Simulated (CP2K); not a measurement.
# PBE/TZV2P-MOLOPT-PBE-GTH (core potential) run of CS (carbon monosulfide)

Aim: the vertical singlet–triplet gap of CS (carbon monosulfide) at PBE/TZV2P-MOLOPT-PBE-GTH (core potential), from 2 runs. 

The calculation is run with CP2K 2026.2.

**Experimental background.**

NIST CCCBDB quotes, for the gas: dipole moment 1.98 D.

The runs below are set against these values where they give the same quantity.

## (1) The system as given

CS has 2 atoms, charge 0, and is taken as a singlet. SMILES: `[C-]#[S+]`. Geometry: the measured bond length.

Bond lengths: C1–S2 1.535 Å.

## (2) The energy at PBE/TZV2P-MOLOPT-PBE-GTH (core potential)

molecule.xyz

```xyz
2

C      0.000000     0.000000     0.000000
S      0.000000     0.000000     1.534941
```

calc.inp

```
&force_eval
 method QS
 &dft
  basis_set_file_name BASIS_MOLOPT_UZH
  potential_file_name POTENTIAL_UZH
  charge 0
  multiplicity 1
  # Quickstep
  &qs
   method GPW
   eps_default 1.0E-10
  &end qs
  # plane-wave cutoff in Ry
  &mgrid
   cutoff 400
   rel_cutoff 50
   ngrids 4
  &end mgrid
  &poisson
   periodic NONE
   poisson_solver MULTIPOLE
  &end poisson
  &scf
   scf_guess ATOMIC
   eps_scf 1.0E-06
   max_scf 30
   &ot ON
    minimizer DIIS
    preconditioner FULL_ALL
   &end ot
   &outer_scf
    eps_scf 1.0E-06
    max_scf 10
   &end outer_scf
  &end scf
  &xc
   &xc_functional PBE
   &end xc_functional
  &end xc
  # extra output
  &print
   &moments
    periodic F
    reference COM
    max_moment 1
   &end moments
   &mo_cubes
    nlumo 3
    nhomo -1
    write_cube F
   &end mo_cubes
   &hirshfeld OFF
   &end hirshfeld
  &end print
 &end dft
 # structure
 &subsys
  &cell
   abc [angstrom] 7 7 8.5
   periodic NONE
  &end cell
  &topology
   coord_file_name molecule.xyz
   coord_file_format XYZ
   &center_coordinates
   &end center_coordinates
  &end topology
  &kind C
   basis_set TZV2P-MOLOPT-PBE-GTH-q4
   potential GTH-PBE-q4
  &end kind
  &kind S
   basis_set TZV2P-MOLOPT-PBE-GTH-q6
   potential GTH-PBE-q6
  &end kind
 &end subsys
&end force_eval
&global
 project calc
 run_type ENERGY
 print_level MEDIUM
&end global
```

On the command line:

```sh
$ OMP_NUM_THREADS=1 cp2k.psmp calc.inp > calc.out
```

What it wrote:

```text
CP2K| version string:                                       CP2K version 2026.2
[...]
 GLOBAL| Method name                                                        CP2K
[...]
 GLOBAL| Run type                                                         ENERGY
[...]
 DFT| Spin restricted Kohn-Sham (RKS) calculation                            RKS
 DFT| Multiplicity                                                             1
[...]
 DFT| Charge                                                                   0
[...]
 FUNCTIONAL| PBE:
 QS| Method:                                                                 GPW
[...]
 QS| Density cutoff [a.u.]:                                                200.0
[...]
 QS| Relative density cutoff [a.u.]:                                        25.0
[...]
                             - Atoms:                                          2
[...]
                             - Spherical basis functions:                     58
[...]
 Number of electrons:                                                         10
[...]
     1 OT DIIS     0.15E+00    0.4     0.21910726       -14.9992093474 -1.50E+01
[...]
    19 OT DIIS     0.15E+00    0.5     0.00000073       -15.7936666613 -6.13E-11
  *** SCF run converged in    19 steps ***
[...]
  Overlap energy of the core charge distribution:               0.00000063021940
  Self energy of the core charge distribution:                -37.50465200971566
  Core Hamiltonian energy:                                      9.13409166473716
  Hartree energy:                                              16.36907020222714
  Exchange-correlation energy:                                 -3.79217714879807
  Total energy:                                               -15.79366666133003
[...]
                     Mulliken Population Analysis
 #  Atom  Element  Kind  Atomic population                           Net charge
       1     C        1          3.970561                              0.029439
       2     S        2          6.029439                             -0.029439
 # Total charge                             10.000000                  0.000000
[...]
  Dipole moment [Debye]
    X= -0.2591788E-05 Y=  0.4690442E-05 Z=  0.2120219E+01  Total=      2.1202189
[...]
 WARNING : did not converge in ot_eigensolver
 number of iterations          299  exceeded maximum
 current gradient / target gradient   3.3005895088170225E-004  /    1.0000000000000001E-005
[...]
 HOMO - LUMO gap [eV] :    3.940459
 ENERGY| Total FORCE_EVAL ( QS ) energy [hartree]            -15.793666661330029
[...]
```

Wall time 10 s (1 thread of Arm Neoverse V2, shared host); peak memory 0.44 GiB.

## (3) The triplet at the same level

job.inp

```
&GLOBAL
   PROJECT job
   RUN_TYPE ENERGY
   PRINT_LEVEL MEDIUM
&END GLOBAL

&FORCE_EVAL
   METHOD Quickstep
   &DFT
      BASIS_SET_FILE_NAME BASIS_MOLOPT_UZH
      POTENTIAL_FILE_NAME POTENTIAL_UZH
      CHARGE 0
      MULTIPLICITY 3
      UNRESTRICTED_KOHN_SHAM T
      &QS
         METHOD GPW
         EPS_DEFAULT 1.0E-10
      &END QS
      &MGRID
         CUTOFF 400
         REL_CUTOFF 50
         NGRIDS 4
      &END MGRID
      &POISSON
         PERIODIC NONE
         POISSON_SOLVER MULTIPOLE
      &END POISSON
      &SCF
         SCF_GUESS ATOMIC
         EPS_SCF 1.0E-06
         MAX_SCF 50
         &OT ON
            MINIMIZER DIIS
            PRECONDITIONER FULL_ALL
         &END OT
         &OUTER_SCF
            EPS_SCF 1.0E-06
            MAX_SCF 10
         &END OUTER_SCF
      &END SCF
      &XC
         &XC_FUNCTIONAL PBE
         &END XC_FUNCTIONAL
      &END XC
      &PRINT
         &MOMENTS
            PERIODIC F
            REFERENCE COM
            MAX_MOMENT 1
         &END MOMENTS
         &MO_CUBES
            NLUMO 1
            NHOMO -1
            WRITE_CUBE F
         &END MO_CUBES
         &HIRSHFELD OFF
         &END HIRSHFELD
      &END PRINT
   &END DFT
   &SUBSYS
      &CELL
         ABC [angstrom] 7 7 8.5
         PERIODIC NONE
      &END CELL
      &COORD
         C      3.500000     3.500000     3.482530
         S      3.500000     3.500000     5.017470
      &END COORD
      &KIND C
         BASIS_SET TZV2P-MOLOPT-PBE-GTH-q4
         POTENTIAL GTH-PBE-q4
      &END KIND
      &KIND S
         BASIS_SET TZV2P-MOLOPT-PBE-GTH-q6
         POTENTIAL GTH-PBE-q6
      &END KIND
   &END SUBSYS
&END FORCE_EVAL
```

On the command line:

```sh
$ OMP_NUM_THREADS=1 cp2k.psmp -i job.inp > job.out 2>&1
```

What it wrote:

```text
CP2K| version string:                                       CP2K version 2026.2
[...]
 GLOBAL| Method name                                                        CP2K
[...]
 GLOBAL| Run type                                                         ENERGY
[...]
 DFT| Spin unrestricted (spin-polarized) Kohn-Sham calculation               UKS
 DFT| Multiplicity                                                             3
[...]
 DFT| Charge                                                                   0
[...]
 FUNCTIONAL| PBE:
 QS| Method:                                                                 GPW
[...]
 QS| Density cutoff [a.u.]:                                                200.0
[...]
 QS| Relative density cutoff [a.u.]:                                        25.0
[...]
                             - Atoms:                                          2
[...]
                             - Spherical basis functions:                     58
[...]
 Number of electrons:                                                          6
[...]
     1 OT DIIS     0.15E+00    0.7     0.09434456       -14.9591141119 -1.50E+01
[...]
     1 OT DIIS     0.15E+00    1.5     0.00000062       -15.6808737643 -7.00E-10
  *** SCF run converged in     1 steps ***
[...]
  Overlap energy of the core charge distribution:               0.00000063023206
  Self energy of the core charge distribution:                -37.50465200971566
  Core Hamiltonian energy:                                      9.34438341830091
  Hartree energy:                                              16.32974023878059
  Exchange-correlation energy:                                 -3.85034604186637
  Total energy:                                               -15.68087376426847
[...]
                     Mulliken Population Analysis
 #  Atom  Element  Kind  Atomic population (alpha,beta) Net charge  Spin moment
       1     C        1         2.758875     1.121705     0.119420     1.637170
       2     S        2         3.241125     2.878295    -0.119420     0.362830
 # Total charge and spin        6.000000     4.000000     0.000000     2.000000
[...]
  Dipole moment [Debye]
    X= -0.6226714E-05 Y=  0.3930514E-05 Z=  0.5788446E-01  Total=      0.0578845
[...]
 HOMO - LUMO gap [eV] :    1.916993
 ENERGY| Total FORCE_EVAL ( QS ) energy [hartree]            -15.680873764268465
[...]
```

It took 79 s on 1 thread of Arm Neoverse V2, shared host; peak memory 0.54 GiB.

## (4) Outcome

Level: PBE/TZV2P-MOLOPT-PBE-GTH (core potential).

```
                                        quantity         value
                           singlet: total energy  -15.79367 Eh
                          singlet: dipole moment        2.12 D
                            singlet: HOMO energy      -7.20 eV
                            singlet: LUMO energy      -3.26 eV
                          singlet: HOMO–LUMO gap       3.94 eV
                           triplet: total energy  -15.68087 Eh
                          triplet: dipole moment        0.06 D
     triplet: HOMO energy (highest over α and β)      -3.96 eV
                                   triplet: ⟨S²⟩         2.028
vertical energy of the triplet above the singlet      3.069 eV
```

What this shows: At this shape the triplet lies 3.07 eV (296 kJ/mol) above the singlet. At PBE/TZV2P-MOLOPT-PBE-GTH: Experiment gives 1.98 D for the dipole moment (NIST CCCBDB), so the computed value is 0.14 D (7 %) too high.
